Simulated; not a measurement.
1T (CdI2-type) HfSe₂ was calculated with PBE (plane waves, PAW).

Run with plane-wave cutoff 520 eV, 12×12×6 k mesh (along the axes of the cell as run), Fermi–Dirac smearing 0.01 eV, scalar-relativistic PAW data made under PBE.

The cell is scaled about its equilibrium volume:

Shape and atoms are relaxed at each volume.

| V (Å³/atom) | P (GPa) | direct gap at Γ (eV) | smallest gap on the k mesh (eV) | c (Å) |
|---|---|---|---|---|
| 27.706 | 0.19 | 1.475 | 0.521 | 6.760 |
| 28.283 | 0.08 | 1.480 | 0.541 | 6.891 |
| 28.860 | 0.00 | 1.484 | 0.558 | 7.023 |
| 29.438 | -0.03 | 1.487 | 0.574 | 7.158 |
| 30.015 | -0.06 | 1.489 | 0.582 | 7.297 |

The fundamental gap (0.56 eV at the equilibrium volume, with added k points) lies elsewhere than Γ–Γ.

Measured, for comparison: band gap 1.1 eV (temperature not stated, no zero-point or thermal correction; as tabulated in Das et al. (2018), arXiv:1807.05623).

Note: the cell comes from a level without a dispersion term, which matters for the spacing of layers, chains or molecules.

Spin–orbit coupling is not included.

The program is a code for electronic structure.
